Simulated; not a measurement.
# Methacrylic acid (C4H6O2): single points with varied inputs

Aim: run methacrylic acid (C4H6O2) under a spread of inputs, and see what each costs and gives.

Program: an electronic-structure code, Gaussian basis. Level of theory: the settings change from run to run. These are calculated values, not measurements.

## 1. The relaxed structure

The structure was relaxed beforehand with PBE0-D4 in a triple-zeta def2 set.

SMILES `C=C(C)C(=O)O`, 12 atoms, charge 0, spin multiplicity 1.

Atoms are counted from 1 here; the program's logs count them from 0.

Bond lengths: C1–C2 1.330 Å, C1–H7 1.084 Å, C1–H8 1.083 Å, C2–C3 1.494 Å, C2–C4 1.489 Å, C3–H9 1.093 Å, C3–H10 1.093 Å, C3–H11 1.090 Å, C4–O5 1.203 Å, C4–O6 1.347 Å, O6–H12 0.967 Å. Angles: C2–C1–H7 121.2°, C2–C1–H8 120.3°, H7–C1–H8 118.5°, C1–C2–C3 124.2°, C1–C2–C4 116.9°, C3–C2–C4 118.9°, C2–C3–H9 111.1°, C2–C3–H10 111.1°, C2–C3–H11 110.5°, H9–C3–H10 106.6°, H9–C3–H11 108.7°, H10–C3–H11 108.7°, C2–C4–O5 125.9°, C2–C4–O6 112.1°, O5–C4–O6 122.0°, C4–O6–H12 106.1°.

## 2. PBE0/6-31G

Options: charge -1, multiplicity 2, restricted open-shell orbitals, finite nuclei, a point charge of -1.00 e beside it.

Contents of in.yaml:

```yaml
crystal:
  periodic: [false, false, false]
  atoms:
    - {symbol: C, position_ang: [-0.529017, -1.433202, -0.686464]}
    - {symbol: C, position_ang: [-0.046909, -0.333673, -0.114852]}
    - {symbol: C, position_ang: [1.231469, -0.279187, 0.655784]}
    - {symbol: C, position_ang: [-0.850469, 0.911027, -0.266098]}
    - {symbol: O, position_ang: [-1.892829, 1.009980, -0.858342]}
    - {symbol: O, position_ang: [-0.275823, 1.961797, 0.349343]}
    - {symbol: H, position_ang: [-0.002036, -2.377936, -0.620752]}
    - {symbol: H, position_ang: [-1.464363, -1.400280, -1.231532]}
    - {symbol: H, position_ang: [1.058536, 0.051920, 1.682584]}
    - {symbol: H, position_ang: [1.928987, 0.434897, 0.211468]}
    - {symbol: H, position_ang: [1.705144, -1.260874, 0.680481]}
    - {symbol: H, position_ang: [-0.862689, 2.715541, 0.198362]}
basis:
  gaussian: {orbitals: 6-31G, nuclear_model: gaussian, point_charges: [{charge: -1.00, position_ang: [6.083, 0.298, 0.046]}]}
total_charge: -1
magnetization: {spin_polarized: false, initial_magnetization: 1}
hamiltonian: {xc: {name: PBE0}}
output: {forces: true}
```

Started as:

```bash
$ dft run in.yaml --threads 4 --pin off --events-out ev --progress --plain --max-ram 10444MiB
```

The program printed (excerpt; [...] marks lines left out):

```text
Functional definition: PBE0
  name "PBE0"
  cite "Adamo & Barone, J. Chem. Phys. 110, 6158 (1999) doi:10.1063/1.478522"
  cite "Perdew, Burke & Ernzerhof, Phys. Rev. Lett. 77, 3865 (1996) doi:10.1103/PhysRevLett.77.3865"
  parent pbe
[...]
851 factors; integrals over basis functions are off by at most 2.4e-4 eV
[...]
mean field -8324.36586789 eV, -305.9148031871 hartree, gradient 3.8e-5 eV, S^2 0.750000; 0 other end points of the search recorded, 0 dependent functions left out
[...]
reference -8324.36588484 eV, -305.9148038101 hartree; 24, 23 occupied and 42, 43 virtual orbitals, 851 factors
Total energy: -8324.36588484 eV, -305.9148038101 hartree
Atom 0 at    -0.529017    -1.433202    -0.686464 Å, force    -1.064580    -3.305224    -1.388616 eV/Å
Atom 1 at    -0.046909    -0.333673    -0.114852 Å, force    -0.710433     4.827475     0.893078 eV/Å
Atom 2 at     1.231469    -0.279187     0.655784 Å, force    -0.106043     0.113818    -0.127132 eV/Å
Atom 3 at    -0.850469     0.911027    -0.266098 Å, force     5.825737    -5.880807     1.897730 eV/Å
Atom 4 at    -1.892829     1.009980    -0.858342 Å, force    -5.801545     1.220232    -3.086154 eV/Å
Atom 5 at    -0.275823     1.961797     0.349343 Å, force     1.300467     2.914003     1.614146 eV/Å
Atom 6 at    -0.002036    -2.377936    -0.620752 Å, force     0.028543    -0.237794    -0.071084 eV/Å
Atom 7 at    -1.464363    -1.400280    -1.231532 Å, force    -0.048327    -0.103852    -0.077389 eV/Å
Atom 8 at     1.058536     0.051920     1.682584 Å, force     0.095300     0.059788     0.302424 eV/Å
Atom 9 at     1.928987     0.434897     0.211468 Å, force     0.249101     0.006071     0.051352 eV/Å
Atom 10 at     1.705144    -1.260874     0.680481 Å, force     0.178306    -0.147794     0.017625 eV/Å
Atom 11 at    -0.862689     2.715541     0.198362 Å, force    -0.224518     0.521412    -0.035685 eV/Å
Dipole moment:     0.630236     0.378951     0.392545 e Å
```

It took 0.95 s on 4 threads of Intel Xeon 6975P-C, shared host.

Largest force 8.493 eV/Å.

## 3. revPBE/x2c-TZVPPall

Options: density fitting with cc-pVTZ-jkfit, high accuracy.

Edit in.yaml of step 2 so:

```diff
@@ -16,6 +16,4 @@
 basis:
-  gaussian: {orbitals: 6-31G, nuclear_model: gaussian, point_charges: [{charge: -1.00, position_ang: [6.083, 0.298, 0.046]}]}
-total_charge: -1
-magnetization: {spin_polarized: false, initial_magnetization: 1}
-hamiltonian: {xc: {name: PBE0}}
-output: {forces: true}
+  gaussian: {orbitals: x2c-TZVPPall, fitting: {mean_field: cc-pVTZ-jkfit}}
+hamiltonian: {xc: {name: revPBE}}
+accuracy: high
```

Launched as before.

The program printed:

```text
Functional definition: revPBE
  name "revPBE"
  cite "Zhang & Yang, Phys. Rev. Lett. 80, 890 (1998) doi:10.1103/PhysRevLett.80.890"
  cite "Perdew, Burke & Ernzerhof, Phys. Rev. Lett. 77, 3865 (1996) doi:10.1103/PhysRevLett.77.3865"
  parameter kappa = 1.245
  parameter beta = 0.06672455060314922
  exchange = pbe_x(kappa = kappa, mu = beta*pi^2/3)
  correlation = pbe_c(beta = beta)
654 factors; integrals over basis functions are off by at most 7.0e-1 eV
mean field evaluation 1: about -8330.9705 eV, gradient 8.4e1 eV
mean field evaluation 2: about -8308.8696 eV, gradient 1.3e2 eV
mean field evaluation 4: about -8344.9539 eV, gradient 1.6e1 eV
mean field evaluation 8: about -8345.4044 eV, gradient 2.5e-1 eV
mean field evaluation 16: about -8345.4049 eV, gradient 1.3e-4 eV
mean field -8345.40494663 eV, -306.6879750701 hartree, gradient 7.8e-8 eV, S^2 0.000000; 0 other end points of the search recorded, 0 dependent functions left out
reference -8345.40495149 eV, -306.6879752487 hartree; 23, 23 occupied and 247, 247 virtual orbitals, 654 factors
Total energy: -8345.40495149 eV, -306.6879752487 hartree
Relativity: scalar
```

It took 2.3 s on 4 threads of Intel Xeon 6975P-C, shared host.

## 4. HF/ANO-RCC-VTZP

This run has high accuracy.

Edit in.yaml of step 3 so:

```diff
@@ -16,4 +16,4 @@
 basis:
-  gaussian: {orbitals: x2c-TZVPPall, fitting: {mean_field: cc-pVTZ-jkfit}}
-hamiltonian: {xc: {name: revPBE}}
+  gaussian: {orbitals: ANO-RCC-VTZP}
+hamiltonian: {xc: {name: HF}}
 accuracy: high
```

Launched as before.

The program printed:

```text
Functional definition: HF
  name "HF"
  cite "Fock, Z. Phys. 61, 126 (1930) doi:10.1007/BF01340294"
  parent pbe
  exchange = exact_x
  correlation = 0
5143 factors; integrals over basis functions are off by at most 3.3e-9 eV
mean field evaluation 1: about -8294.0486 eV, gradient 4.9e1 eV
mean field evaluation 2: about -8294.2098 eV, gradient 4.9e1 eV
mean field evaluation 4: about -8299.1567 eV, gradient 5.7e0 eV
mean field evaluation 8: about -8299.2575 eV, gradient 5.2e-1 eV
mean field evaluation 16: about -8299.2592 eV, gradient 1.8e-7 eV
mean field -8299.25919915 eV, -304.9921501288 hartree, gradient 9.9e-9 eV, S^2 0.000000; 0 other end points of the search recorded, 0 dependent functions left out
reference -8299.25919915 eV, -304.9921501288 hartree; 23, 23 occupied and 241, 241 virtual orbitals, 5143 factors
Total energy: -8299.25919915 eV, -304.9921501288 hartree
Relativity: scalar
```

It took 45 s on 4 threads of Intel Xeon 6975P-C, shared host; peak memory 2.6 GiB.

## 5. r2SCAN/6-31++G**

Edit in.yaml of step 4 so:

```diff
@@ -16,4 +16,4 @@
 basis:
-  gaussian: {orbitals: ANO-RCC-VTZP}
-hamiltonian: {xc: {name: HF}}
-accuracy: high
+  gaussian: {orbitals: "6-31++G**"}
+hamiltonian: {xc: {name: r2SCAN}}
+output: {forces: true}
```

Launched as before.

The program printed (excerpt; [...] marks lines left out):

```text
Functional definition: r2SCAN
  name "r2SCAN"
  cite "Furness, Kaplan, Ning, Perdew & Sun, J. Phys. Chem. Lett. 11, 8208 (2020) doi:10.1021/acs.jpclett.0c02405"
  cite "Furness, Kaplan, Ning, Perdew & Sun, J. Phys. Chem. Lett. 11, 9248 (2020) doi:10.1021/acs.jpclett.0c03077"
  parent r2scan
[...]
1448 factors; their error is unknown
[...]
mean field -8335.74015760 eV, -306.3328006242 hartree, gradient 2.3e-5 eV, S^2 0.000000; 0 other end points of the search recorded, 0 dependent functions left out
[...]
reference -8335.74018850 eV, -306.3328017598 hartree; 23, 23 occupied and 127, 127 virtual orbitals, 1448 factors
Total energy: -8335.74018850 eV, -306.3328017598 hartree
Atom 0 at    -0.529017    -1.433202    -0.686464 Å, force    -0.245832    -0.554037    -0.290846 eV/Å
Atom 1 at    -0.046909    -0.333673    -0.114852 Å, force     0.177648     0.433797     0.218272 eV/Å
Atom 2 at     1.231469    -0.279187     0.655784 Å, force     0.116650     0.012713     0.072688 eV/Å
Atom 3 at    -0.850469     0.911027    -0.266098 Å, force     0.744393    -0.433453     0.328455 eV/Å
Atom 4 at    -1.892829     1.009980    -0.858342 Å, force    -1.179436     0.108209    -0.671053 eV/Å
Atom 5 at    -0.275823     1.961797     0.349343 Å, force     0.452244     0.316106     0.350426 eV/Å
Atom 6 at    -0.002036    -2.377936    -0.620752 Å, force     0.050305    -0.090910     0.006362 eV/Å
Atom 7 at    -1.464363    -1.400280    -1.231532 Å, force    -0.093427    -0.008903    -0.057224 eV/Å
Atom 8 at     1.058536     0.051920     1.682584 Å, force    -0.005746     0.038426     0.094888 eV/Å
Atom 9 at     1.928987     0.434897     0.211468 Å, force     0.068000     0.070911    -0.029610 eV/Å
Atom 10 at     1.705144    -1.260874     0.680481 Å, force     0.051772    -0.087351     0.007816 eV/Å
Atom 11 at    -0.862689     2.715541     0.198362 Å, force    -0.136572     0.194492    -0.030175 eV/Å
Dipole moment:     0.336803    -0.052656     0.185937 e Å
```

Wall time 1.5 s (4 threads of Intel Xeon 6975P-C, shared host).

Largest force 1.361 eV/Å, dipole 1.87 D.

## 6. BHLYP/aug-cc-pVDZ

Set apart from the defaults: charge -1, multiplicity 2, restricted open-shell orbitals, density fitting with cc-pVTZ-jkfit, high accuracy.

Edit in.yaml of step 5 so:

```diff
@@ -16,4 +16,6 @@
 basis:
-  gaussian: {orbitals: "6-31++G**"}
-hamiltonian: {xc: {name: r2SCAN}}
-output: {forces: true}
+  gaussian: {orbitals: aug-cc-pVDZ, fitting: {mean_field: cc-pVTZ-jkfit}}
+total_charge: -1
+magnetization: {spin_polarized: false, initial_magnetization: 1}
+hamiltonian: {xc: {name: BHLYP}}
+accuracy: high
```

Same command.

The program printed (excerpt; [...] marks lines left out):

```text
Functional definition: BHLYP
  name "BHLYP"
  cite "Becke, J. Chem. Phys. 98, 1372 (1993) doi:10.1063/1.464304"
  cite "Becke, Phys. Rev. A 38, 3098 (1988) doi:10.1103/PhysRevA.38.3098"
  cite "Lee, Yang & Parr, Phys. Rev. B 37, 785 (1988) doi:10.1103/PhysRevB.37.785"
[...]
654 factors; integrals over basis functions are off by at most 1.8e-1 eV
[...]
mean field -8335.72720913 eV, -306.3323247766 hartree, gradient 1.5e-8 eV, S^2 0.750000; 12 other end points of the search recorded, 0 dependent functions left out
reference -8335.72723128 eV, -306.3323255909 hartree; 24, 23 occupied and 168, 169 virtual orbitals, 654 factors
Total energy: -8335.72723128 eV, -306.3323255909 hartree
```

It took 41 s on 4 threads of Intel Xeon 6975P-C, shared host; peak memory 0.76 GiB.

## 7. r2SCAN/6-31++G**

Options: atoms shaken by 0.15 Å, D3(BJ) dispersion.

Contents of in.yaml:

```yaml
crystal:
  periodic: [false, false, false]
  atoms:
    - {symbol: C, position_ang: [-0.498094, -1.607487, -0.552145]}
    - {symbol: C, position_ang: [-0.070363, -0.348374, -0.052126]}
    - {symbol: C, position_ang: [1.090061, -0.421179, 0.525203]}
    - {symbol: C, position_ang: [-0.926509, 0.710087, -0.144724]}
    - {symbol: O, position_ang: [-1.880627, 0.908243, -0.758509]}
    - {symbol: O, position_ang: [0.234296, 1.985958, 0.340022]}
    - {symbol: H, position_ang: [0.132268, -2.192539, -0.456033]}
    - {symbol: H, position_ang: [-1.565763, -1.594721, -0.959210]}
    - {symbol: H, position_ang: [1.181878, 0.066229, 1.619768]}
    - {symbol: H, position_ang: [1.825541, 0.247053, 0.403859]}
    - {symbol: H, position_ang: [1.922483, -0.901522, 0.738796]}
    - {symbol: H, position_ang: [-0.847733, 2.686775, 0.361704]}
basis:
  gaussian: {orbitals: "6-31++G**"}
hamiltonian: {xc: {name: r2SCAN}, dispersion: d3bj}
```

The command is unchanged.

The program printed (excerpt; [...] marks lines left out):

```text
Warning: the engine holds no damping parameters fitted to this dispersion correction and functional, so the run takes those fitted to r2scan beside the three-body term, which d3bj leaves out (hamiltonian.dispersion, under Limitations)
Functional definition: r2SCAN
  name "r2SCAN"
  cite "Furness, Kaplan, Ning, Perdew & Sun, J. Phys. Chem. Lett. 11, 8208 (2020) doi:10.1021/acs.jpclett.0c02405"
  cite "Furness, Kaplan, Ning, Perdew & Sun, J. Phys. Chem. Lett. 11, 9248 (2020) doi:10.1021/acs.jpclett.0c03077"
  parent r2scan
[...]
1448 factors; their error is unknown
[...]
mean field -8327.17724676 eV, -306.0181194551 hartree, gradient 2.9e-5 eV, S^2 0.000000; 0 other end points of the search recorded, 0 dependent functions left out
reference -8327.17728124 eV, -306.0181207221 hartree; 23, 23 occupied and 127, 127 virtual orbitals, 1448 factors
Total energy: -8327.25034679 eV, -306.0208058314 hartree
```

It took 1.4 s on 4 threads of Intel Xeon 6975P-C, shared host.

## 8. wB97X/def2-TZVPP

Set apart from the defaults: atoms shaken by 0.15 Å.

Contents of in.yaml:

```yaml
crystal:
  periodic: [false, false, false]
  atoms:
    - {symbol: C, position_ang: [-0.426520, -1.469696, -0.894840]}
    - {symbol: C, position_ang: [-0.184092, -0.348802, -0.420904]}
    - {symbol: C, position_ang: [1.332061, -0.454576, 0.656169]}
    - {symbol: C, position_ang: [-0.809855, 1.013685, -0.259390]}
    - {symbol: O, position_ang: [-1.946930, 1.019029, -0.733238]}
    - {symbol: O, position_ang: [-0.406867, 2.159400, 0.318145]}
    - {symbol: H, position_ang: [0.100658, -2.477022, -0.654525]}
    - {symbol: H, position_ang: [-1.306122, -1.319133, -1.269705]}
    - {symbol: H, position_ang: [1.171595, -0.096593, 1.659787]}
    - {symbol: H, position_ang: [1.831862, 0.492569, 0.087259]}
    - {symbol: H, position_ang: [1.499952, -1.201968, 0.528280]}
    - {symbol: H, position_ang: [-0.695707, 2.908866, -0.014780]}
basis:
  gaussian: {orbitals: def2-TZVPP}
hamiltonian: {xc: {name: wB97X}}
```

Same command.

The program printed (excerpt; [...] marks lines left out):

```text
Functional definition: wB97X
  name "wB97X"
  cite "Chai & Head-Gordon, J. Chem. Phys. 128, 084106 (2008) doi:10.1063/1.2834918"
  cite "Becke, J. Chem. Phys. 107, 8554 (1997) doi:10.1063/1.475007"
[...]
  # The coefficients of nought are those of the uniform gas.
[...]
      + exact_x_lr(omega)
[...]
      + integral(e_c_pw_opposite_spin*poly(b97_u_opposite, 1, cos1, cos2, cos3, cos4))
1376 factors; their error is unknown
336 factors; integrals over basis functions are off by at most 8.8e-6 eV
[...]
mean field -8333.62077071 eV, -306.2549145926 hartree, gradient 2.7e-5 eV, S^2 0.000000; 0 other end points of the search recorded, 0 dependent functions left out
reference -8333.62073842 eV, -306.2549134061 hartree; 23, 23 occupied and 247, 247 virtual orbitals, 1376 factors
Total energy: -8333.62073842 eV, -306.2549134061 hartree
```

It took 3.7 s on 4 threads of Intel Xeon 6975P-C, shared host; peak memory 0.66 GiB.

## 9. BHLYP/x2c-TZVPPall

Set apart from the defaults: charge -1, multiplicity 2, D3(BJ) dispersion, high accuracy.

Contents of in.yaml:

```yaml
crystal:
  periodic: [false, false, false]
  atoms:
    - {symbol: C, position_ang: [-0.529017, -1.433202, -0.686464]}
    - {symbol: C, position_ang: [-0.046909, -0.333673, -0.114852]}
    - {symbol: C, position_ang: [1.231469, -0.279187, 0.655784]}
    - {symbol: C, position_ang: [-0.850469, 0.911027, -0.266098]}
    - {symbol: O, position_ang: [-1.892829, 1.009980, -0.858342]}
    - {symbol: O, position_ang: [-0.275823, 1.961797, 0.349343]}
    - {symbol: H, position_ang: [-0.002036, -2.377936, -0.620752]}
    - {symbol: H, position_ang: [-1.464363, -1.400280, -1.231532]}
    - {symbol: H, position_ang: [1.058536, 0.051920, 1.682584]}
    - {symbol: H, position_ang: [1.928987, 0.434897, 0.211468]}
    - {symbol: H, position_ang: [1.705144, -1.260874, 0.680481]}
    - {symbol: H, position_ang: [-0.862689, 2.715541, 0.198362]}
basis:
  gaussian: {orbitals: x2c-TZVPPall}
total_charge: -1
magnetization: {spin_polarized: true, initial_magnetization: 1}
hamiltonian: {xc: {name: BHLYP}, dispersion: d3bj}
accuracy: high
output: {forces: true}
```

Same command.

The program printed (excerpt; [...] marks lines left out):

```text
Functional definition: BHLYP
  name "BHLYP"
  cite "Becke, J. Chem. Phys. 98, 1372 (1993) doi:10.1063/1.464304"
  cite "Becke, Phys. Rev. A 38, 3098 (1988) doi:10.1103/PhysRevA.38.3098"
  cite "Lee, Yang & Parr, Phys. Rev. B 37, 785 (1988) doi:10.1103/PhysRevB.37.785"
[...]
4838 factors; integrals over basis functions are off by at most 4.6e-8 eV
[...]
mean field -8342.28668631 eV, -306.5733811170 hartree, gradient 1.4e-8 eV, S^2 0.762252; 0 other end points of the search recorded, 0 dependent functions left out
[...]
reference -8342.28671759 eV, -306.5733822664 hartree; 24, 23 occupied and 246, 247 virtual orbitals, 4838 factors
Total energy: -8342.60296434 eV, -306.5850041200 hartree
Relativity: scalar
Atom 0 at    -0.529017    -1.433202    -0.686464 Å, force    -0.880141    -3.075654    -1.322950 eV/Å
Atom 1 at    -0.046909    -0.333673    -0.114852 Å, force    -0.983203     4.698441     0.642527 eV/Å
Atom 2 at     1.231469    -0.279187     0.655784 Å, force    -0.026788     0.125924     0.017833 eV/Å
Atom 3 at    -0.850469     0.911027    -0.266098 Å, force     3.372970    -4.355603     0.860292 eV/Å
Atom 4 at    -1.892829     1.009980    -0.858342 Å, force    -2.203170     0.894556    -1.071185 eV/Å
Atom 5 at    -0.275823     1.961797     0.349343 Å, force    -0.054765     2.463326     0.610804 eV/Å
Atom 6 at    -0.002036    -2.377936    -0.620752 Å, force    -0.161651     0.145750    -0.057979 eV/Å
Atom 7 at    -1.464363    -1.400280    -1.231532 Å, force     0.352853    -0.096677     0.183881 eV/Å
Atom 8 at     1.058536     0.051920     1.682584 Å, force     0.170674    -0.097866    -0.094258 eV/Å
Atom 9 at     1.928987     0.434897     0.211468 Å, force     0.028932    -0.160227     0.145292 eV/Å
Atom 10 at     1.705144    -1.260874     0.680481 Å, force    -0.050641     0.157481     0.011037 eV/Å
Atom 11 at    -0.862689     2.715541     0.198362 Å, force     0.434930    -0.699452     0.074707 eV/Å
Dipole moment:     0.459935     0.440860     0.387477 e Å
```

Run time: 20 s. Hardware: 4 threads of Intel Xeon 6975P-C, shared host; peak memory 2.5 GiB.

Largest force 5.576 eV/Å, ⟨S²⟩ 0.762.

## 10. revPBE0/def2-mTZVP

Set apart from the defaults: charge +1, multiplicity 2, D4 dispersion, high accuracy.

Edit in.yaml of step 9 so:

```diff
@@ -16,7 +16,6 @@
 basis:
-  gaussian: {orbitals: x2c-TZVPPall}
-total_charge: -1
+  gaussian: {orbitals: def2-mTZVP}
+total_charge: 1
 magnetization: {spin_polarized: true, initial_magnetization: 1}
-hamiltonian: {xc: {name: BHLYP}, dispersion: d3bj}
+hamiltonian: {xc: {name: revPBE0}, dispersion: d4}
 accuracy: high
-output: {forces: true}
```

Launched as before.

The program printed (excerpt; [...] marks lines left out):

```text
Functional definition: revPBE0
  name "revPBE0"
  cite "Zhang & Yang, Phys. Rev. Lett. 80, 890 (1998) doi:10.1103/PhysRevLett.80.890"
  cite "Adamo & Barone, J. Chem. Phys. 110, 6158 (1999) doi:10.1063/1.478522"
  cite "Perdew, Burke & Ernzerhof, Phys. Rev. Lett. 77, 3865 (1996) doi:10.1103/PhysRevLett.77.3865"
[...]
2969 factors; integrals over basis functions are off by at most 8.3e-9 eV
[...]
mean field -8328.75194522 eV, -306.0759885562 hartree, gradient 2.2e-8 eV, S^2 0.766793; 4 other end points of the search recorded, 0 dependent functions left out
reference -8328.75194895 eV, -306.0759886931 hartree; 23, 22 occupied and 119, 120 virtual orbitals, 2969 factors
Total energy: -8329.24041122 eV, -306.0939393505 hartree
```

Run time: 14 s. Hardware: 4 threads of Intel Xeon 6975P-C, shared host; peak memory 0.93 GiB.

⟨S²⟩ 0.767.

## 11. The runs in one table

```csv
level,charge,multiplicity,geometry,functions,energy (eV),time
PBE0/6-31G,-1,2,"relaxed, point charge",66,-8324.366,0.95 s
revPBE/x2c-TZVPPall,0,1,relaxed,270,-8345.405,2.3 s
HF/ANO-RCC-VTZP,0,1,relaxed,264,-8299.259,45 s
r2SCAN/6-31++G**,0,1,relaxed,150,-8335.740,1.5 s
BHLYP/aug-cc-pVDZ,-1,2,relaxed,192,-8335.727,41 s
r2SCAN/6-31++G**,0,1,shaken,150,-8327.250,1.4 s
wB97X/def2-TZVPP,0,1,shaken,270,-8333.621,3.7 s
BHLYP/x2c-TZVPPall,-1,2,relaxed,270,-8342.603,20 s
revPBE0/def2-mTZVP,1,2,relaxed,142,-8329.240,14 s
```

## 12. Summary of results

```
                                         quantity                  value
                                             runs                      9
                                         quickest     PBE0/6-31G, 0.95 s
                                          slowest  HF/ANO-RCC-VTZP, 45 s
spread of total energies, same state and geometry                46.1 eV
```

In words: HF/ANO-RCC-VTZP took 47 times as long as PBE0/6-31G. The jobs differ in tasks and options as well as level. The totals spread over 46 eV; they can't be compared across methods or bases. At the PBE0-D4/def2-TZVP geometry and in the same state, runs without warnings or point charges leave forces up to 1.36 eV/Å (r2SCAN/6-31++G**).
